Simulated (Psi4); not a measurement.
**M06-L/def2-SVP run of C3H3NO (oxazole)**

Aim: the energy change on altering one bond length of C3H3NO (oxazole) at M06-L/def2-SVP, from 2 runs. 

The calculation is run with Psi4 1.11.

1 further run of the same task is left out (set aside as unsound or not needed).

**Measured values to compare with.**

From NIST CCCBDB, for the gas: dipole moment 1.5 D.

The runs below are set against these values where they give the same quantity.

### 1 The structure to begin with

The species is C3H3NO (8 atoms), meant as a singlet with charge 0. As SMILES, `c1cocn1`. Geometry: relaxed at PBE0-D4/def2-TZVP.

Bond lengths: C1–C2 1.348 Å, C2–O3 1.358 Å, O3–C4 1.344 Å, C1–N5 1.382 Å, C4–N5 1.285 Å, C1–H6 1.078 Å, C2–H7 1.076 Å, C4–H8 1.079 Å. Some angles: C1–C2–O3 107.9°, C2–C1–N5 109.0°, C2–O3–C4 104.3°, O3–C4–N5 114.7°, C1–N5–C4 104.2°, C1–C2–H7 135.2°, O3–C2–H7 117.0°, C2–C1–H6 129.0°, N5–C1–H6 122.1°, O3–C4–H8 116.9°.

### 2 Energy and gradient at M06-L/def2-SVP

Input file input.json:

```json
{
  "schema_name": "qcschema_input",
  "schema_version": 1,
  "molecule": {
    "schema_name": "qcschema_molecule",
    "schema_version": 2,
    "symbols": ["C", "C", "O", "C", "N", "H", "H", "H"],
    "geometry": [-0.11697405, 1.75668941, 0.74757565, 1.89615119, 0.37095324, 0.02664514, 1.02725512, -1.87271859, -0.86851813, -1.49704104, -1.70925728, -0.6334362, -2.29431649, 0.38342543, 0.30764741, -0.16308336, 3.62997491, 1.54617392, 3.91003232, 0.65233346, 0.013795, -2.58741301, -3.31949291, -1.24551849],
    "molecular_charge": 0,
    "molecular_multiplicity": 1,
    "fix_symmetry": "c1",
    "fix_com": true,
    "fix_orientation": true
  },
  "driver": "gradient",
  "model": {
    "method": "m06-l",
    "basis": "def2-SVP"
  },
  "keywords": {
    "puream": true,
    "e_convergence": 1e-09,
    "d_convergence": 1e-08,
    "scf_type": "pk",
    "dft_radial_points": 99,
    "dft_spherical_points": 590
  }
}
```

Started as:

```console
$ psi4 --qcschema input.json -n 1 --memory 1600MB
```

stdout:

```text
[...]
  Running in c1 symmetry.
[...]
  Nuclear repulsion =  164.211462584441165
[...]
  Multiplicity = 1
[...]
  Nalpha       = 18
  Nbeta        = 18
[...]
    Number of basis functions: 85
[...]
   @RKS iter   1:  -245.63448410308024    6.54549e-02   7.46558e-03 DIIS/ADIIS
[...]
   @RKS iter  13:  -245.85766813609030   -7.38964e-13   2.12017e-09 DIIS
[...]
    Orbital Energies [Eh]
    ---------------------
    Doubly Occupied:
       1A    -19.057080     2A    -14.181920     3A    -10.144775
       4A    -10.121164     5A    -10.090910     6A     -1.108280
       7A     -0.887008     8A     -0.729841     9A     -0.595753
      10A     -0.564195    11A     -0.512470    12A     -0.450574
      13A     -0.427471    14A     -0.394235    15A     -0.367946
      16A     -0.305581    17A     -0.260038    18A     -0.237962
[...]
  @RKS Final Energy:  -245.85766813609030
   => Energetics <=
    Nuclear Repulsion Energy =            164.2114625844411648
    One-Electron Energy =                -657.8430722541287423
    Two-Electron Energy =                 280.6283311507081066
    DFT Exchange-Correlation Energy =     -32.8543896171108116
    Empirical Dispersion Energy =           0.0000000000000000
    VV10 Nonlocal Energy =                  0.0000000000000000
    Total Energy =                       -245.8576681360902967
[...]
 Multipole Moments:
 ------------------------------------------------------------------------------------
     Multipole            Electronic (a.u.)      Nuclear  (a.u.)        Total (a.u.)
 ------------------------------------------------------------------------------------
 L = 1.  Multiply by 2.5417464519 to convert [e a0] to [Debye]
 Dipole X            :          5.5802236           -4.9898219            0.5904017
 Dipole Y            :          8.7396040           -8.8246430           -0.0850390
 Dipole Z            :          3.5604953           -3.6354552           -0.0749599
 Magnitude           :                                                    0.6011861
[...]
  -Total Gradient:
     Atom            X                  Y                   Z
    ------   -----------------  -----------------  -----------------
       1        0.010290313443     0.001350648344    -0.000096154454
       2       -0.004217808046     0.004750751808     0.002260548587
       3       -0.004376783005     0.002515836076     0.001397220396
       4       -0.001028485196     0.000286991376     0.000161357248
       5        0.002598152953    -0.007556694083    -0.003368817724
       6        0.000223148250    -0.006270326585    -0.002672358347
       7       -0.006224754322    -0.000218944453     0.000316631748
       8        0.002661178541     0.005116106071     0.001995509177
[...]
```

The result, in JSON:

```text
{
 "driver": "gradient",
 "model": {
  "method": "m06-l",
  "basis": "def2-SVP"
 },
 "success": true,
 "return_result": [0.010290313443026368, 0.0013506483437431827, -9.615445350077273e-05, -0.004217808046364541, 0.004750751808447473, 0.0022605485874558247, -0.00437678300475941, 0.0025158360762441156, 0.0013972203957035856, -0.0010284851959974223, 0.00028699137625598503, 0.00016135724777034677, 0.002598152952997368, -0.007556694083054316, -0.003368817723768236, 0.00022314825024253963, -0.006270326584819019, -0.002672358347468165, -0.006224754322072479, -0.00021894445322648975, 0.00031663174759998197, 0.002661178541432746, 0.0051161060707720085, 0.0019955091768395633],
 "properties": {
  "calcinfo_nbasis": 85,
  "calcinfo_nmo": 85,
  "calcinfo_nalpha": 18,
  "calcinfo_nbeta": 18,
  "calcinfo_natom": 8,
  "nuclear_repulsion_energy": 164.21146258444116,
  "return_energy": -245.8576681360903,
  "return_gradient": [0.010290313443026368, 0.0013506483437431827, -9.615445350077273e-05, -0.004217808046364541, 0.004750751808447473, 0.0022605485874558247, -0.00437678300475941, 0.0025158360762441156, 0.0013972203957035856, -0.0010284851959974223, 0.00028699137625598503, 0.00016135724777034677, 0.002598152952997368, -0.007556694083054316, -0.003368817723768236, 0.00022314825024253963, -0.006270326584819019, -0.002672358347468165, -0.006224754322072479, -0.00021894445322648975, 0.00031663174759998197, 0.002661178541432746, 0.0051161060707720085, 0.0019955091768395633],
  "scf_one_electron_energy": -657.8430722541287,
  "scf_two_electron_energy": 280.6283311507081,
  "scf_xc_energy": -32.85438961711081,
  "scf_dipole_moment": [0.5904016830656253, -0.08503904335490553, -0.0749599171398625],
  "scf_total_energy": -245.8576681360903,
  "scf_total_gradient": [0.010290313443026368, 0.0013506483437431827, -9.615445350077273e-05, -0.004217808046364541, 0.004750751808447473, 0.0022605485874558247, -0.00437678300475941, 0.0025158360762441156, 0.0013972203957035856, -0.0010284851959974223, 0.00028699137625598503, 0.00016135724777034677, 0.002598152952997368, -0.007556694083054316, -0.003368817723768236, 0.00022314825024253963, -0.006270326584819019, -0.002672358347468165, -0.006224754322072479, -0.00021894445322648975, 0.00031663174759998197, 0.002661178541432746, 0.0051161060707720085, 0.0019955091768395633],
  "scf_iterations": 13
 }
}
```

It took 29 s on 1 thread of Intel Xeon 6975P-C (Granite Rapids), shared host; peak memory 0.93 GiB.

### 3 The distorted shape: a single-point energy at M06-L/def2-SVP

Input file job.dat:

```
memory 1.6 GB

molecule mol {
  0 1
  C
  C 1 R2
  O 2 R3 1 A3
  C 3 R4 2 A4 1 D4
  N 4 R5 3 A5 2 D5
  H 1 R6 2 A6 3 D6
  H 2 R7 1 A7 5 D7
  H 4 R8 5 A8 1 D8

  R2 = 1.348382
  R3 = 1.358488
  A3 = 107.85185
  R4 = 1.344366
  A4 = 104.34778
  D4 = 0.01471
  R5 = 1.285433
  A5 = 114.6709
  D5 = -0.01483
  R6 = 1.9402
  A6 = 128.97315
  D6 = 179.98826
  R7 = 1.076073
  A7 = 135.15173
  D7 = -179.99425
  R8 = 1.078849
  A8 = 128.40428
  D8 = -179.99905
  symmetry c1
  no_reorient
  no_com
}

set basis def2-SVP
set reference rks
set puream true
set e_convergence 1e-09
set d_convergence 1e-08
set scf_type pk
set dft_radial_points 99
set dft_spherical_points 590

e_tot, wfn = energy('m06-l', return_wfn=True)
oeprop(wfn, 'QUADRUPOLE', 'LOWDIN_CHARGES', 'MULLIKEN_CHARGES', title='M06-L')
print_variables()
```

Started as:

```console
$ psi4 job.dat job.out -n 1
```

job.out, cut to the lines that bear on the results:

```text
[...]
  Running in c1 symmetry.
[...]
  Nuclear repulsion =  161.529967471651190
[...]
  Multiplicity = 1
[...]
  Nalpha       = 18
  Nbeta        = 18
[...]
    Number of basis functions: 85
[...]
   @RKS iter   1:  -245.37638393419675    1.41361e-01   8.51527e-03 ADIIS/DIIS
[...]
   @RKS iter  14:  -245.72245806951747   -4.14957e-12   6.64278e-09 DIIS
[...]
  @RKS Final Energy:  -245.72245806951747
   => Energetics <=
    Nuclear Repulsion Energy =            161.5299674716511902
    One-Electron Energy =                -652.1974068176398305
    Two-Electron Energy =                 277.6066333079654100
    DFT Exchange-Correlation Energy =     -32.6616520314942207
    Empirical Dispersion Energy =           0.0000000000000000
    VV10 Nonlocal Energy =                  0.0000000000000000
    Total Energy =                       -245.7224580695174723
[...]
 Multipole Moments:
 ------------------------------------------------------------------------------------
     Multipole            Electronic (a.u.)      Nuclear  (a.u.)        Total (a.u.)
 ------------------------------------------------------------------------------------
 L = 1.  Multiply by 2.5417464519 to convert [e a0] to [Debye]
 Dipole X            :          0.0002800           -0.0002933           -0.0000133
 Dipole Y            :         -1.7739062            1.8384710            0.0645648
 Dipole Z            :          1.0185552           -0.4015620            0.6169932
 Magnitude           :                                                    0.6203621
 L = 2.  Multiply by 1.3450342976 to convert [e a0^2] to [Debye ang]
 Quadrupole XX       :        -22.2636165            0.0000040          -22.2636125
 Quadrupole XY       :          0.0174651           -0.0185088           -0.0010437
[...]
  Mulliken Charges: (a.u.)
   Center  Symbol    Alpha    Beta     Spin     Total
       1     C     3.01385  3.01385  0.00000 -0.02770
       2     C     2.95436  2.95436  0.00000  0.09128
       3     O     4.13333  4.13333  0.00000 -0.26665
       4     C     2.88860  2.88860  0.00000  0.22279
       5     N     3.61951  3.61951  0.00000 -0.23901
       6     H     0.46988  0.46988  0.00000  0.06023
       7     H     0.46097  0.46097  0.00000  0.07806
       8     H     0.45950  0.45950  0.00000  0.08099
   Total alpha = 18.00000, Total beta = 18.00000, Total charge =  0.00000
[...]
```

It took 27 s on 1 thread of Intel Xeon 6975P-C (Granite Rapids), shared host; peak memory 0.92 GiB.

### 4 Outcome

At M06-L/def2-SVP:

```
                                                         quantity          value
                                        first shape: total energy  -245.85767 Eh
                                       first shape: dipole moment         1.53 D
                                         first shape: HOMO energy       -6.48 eV
                                         first shape: LUMO energy       -0.88 eV
                                       first shape: HOMO–LUMO gap        5.60 eV
                            first shape: largest force on an atom     0.534 eV/Å
                                    distorted shape: total energy  -245.72246 Eh
                                   distorted shape: dipole moment         1.58 D
                                     distorted shape: HOMO energy       -6.65 eV
                                     distorted shape: LUMO energy       -3.02 eV
                                   distorted shape: HOMO–LUMO gap        3.63 eV
energy change with the C1–H6 bond stretched from 1.078 to 1.940 Å       3.679 eV
```

In words: One bond (distorted shape) is far stretched, which a spin-restricted single reference describes badly; a broken-symmetry solution may lie lower. With the C1–H6 bond stretched from 1.078 to 1.940 Å the energy rises by 3.68 eV (85 kcal/mol). The first shape isn't relaxed at this level, so the change isn't measured from a minimum. A restricted reference can't describe the breaking bond well at this length. The largest force (first shape) is 0.53 eV/Å: the shape isn't a stationary point for this species at this level. The measured dipole moment is 1.50 D (NIST CCCBDB); the computed value is 0.03 D (1.9 %) too high. Mulliken charges (distorted shape) run from -0.27 on O3 to +0.22 on C4.
